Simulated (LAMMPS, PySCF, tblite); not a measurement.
How well does each level of theory give the lattice constant a of cubic BN?

Reference value: 3.593 Å (measured, corrected for zero-point motion; as tabulated in Goldzak et al. (2022), arXiv:2208.04865).

```tsv
level (code)	value (Å)
ExTeP BN.extep (LAMMPS)	3.557
GFN2-xTB (tblite)	3.642
PBE (PySCF)	?
Hartree–Fock (PySCF)	3.596 ± 0.02
CCSD (PySCF)	3.595 ± 0.02
```

Fill in the missing entries.


- PBE (PySCF), value (Å): 3.627 ± 0.02

Errors against the reference: ExTeP BN.extep -1.00 %, GFN2-xTB +1.36 %, PBE +0.95 %, Hartree–Fock +0.08 %, CCSD +0.06 %.

Leaving aside ExTeP BN.extep (such potentials are often fitted to it): Once the reference is moved by up to 0.11 % (a margin picked here for doubts on the reference and the settings) and values within 0.10 % count as equal, the nearest can be CCSD (+0.06 %) or Hartree–Fock (+0.08 %). GFN2-xTB (+1.36 %) has the largest miss as printed, but PBE's bar of ± 0.02 Å reaches past it. Hartree–Fock and CCSD lie within 0.3 % as printed, but their bars are wider than that.

A ± on a computed value is a rough bar: the spread of its extrapolation, a floor set from checks against published values, or a statistical error. GFN2-xTB: the method was fitted mainly to molecules. GFN2-xTB: the run uses a supercell at the zone centre in place of a k mesh.

Empirical potentials (ExTeP BN.extep) are fitted to chosen data: where that held the value shown, agreement is built in, and what lay outside the fit can be far off.

Differences are worked out from the printed values.
